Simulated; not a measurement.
# Tetradymite Sb₂Te₃, bulk modulus

Reference value: 36.1 ± 0.9 GPa (measured, temperature not stated, no zero-point or thermal correction; as tabulated in Sans et al. (2019), arXiv:1907.08317).

```json
[
 {"level (code)": "LDA", "value (GPa)": "43.8", "cell (Å³/atom)": "30.73"},
 {"level (code)": "PBE", "value (GPa)": "13.6", "cell (Å³/atom)": "34.14"},
 {"level (code)": "PBEsol", "value (GPa)": "36.8", "cell (Å³/atom)": "31.48"},
 {"level (code)": "r²SCAN", "value (GPa)": "[?]", "cell (Å³/atom)": "34.07"}
]
```

Problem. Fill in the missing entries.

Solution. 
- r²SCAN, value (GPa): 17.9

Differences against the reference: LDA +21 %, PBE -62 %, PBEsol +1.9 %, r²SCAN -50 %.

The reference's temperature isn't stated, so close values are not ranked against it. Off by more than 20 %, or 28 % on the side where a correction would as a rule narrow the miss (bounds picked here): PBE (-62 %), r²SCAN (-50 %).

The measured value isn't corrected to a static lattice, so vibrations enter the comparison. A static lattice is as a rule stiffer than a warm one, by over a tenth in soft solids.  LDA: LDA has no dispersion term either, though it tends to give short spacings of layers, chains or molecules. PBE, r²SCAN: for a layered or molecular solid the relaxed cell lies over 5 % above the published volume, where the minimum can be shallow. PBE, PBEsol, r²SCAN: the cell comes from a level without a dispersion term, which matters for the spacing of layers, chains or molecules. Each level is taken at its own relaxed cell. Cutoffs differ between the levels. The program's density-functional and Hartree–Fock values are scalar-relativistic unless marked +SOC, with PAW data made under PBE.

Differences are worked out from the printed values.
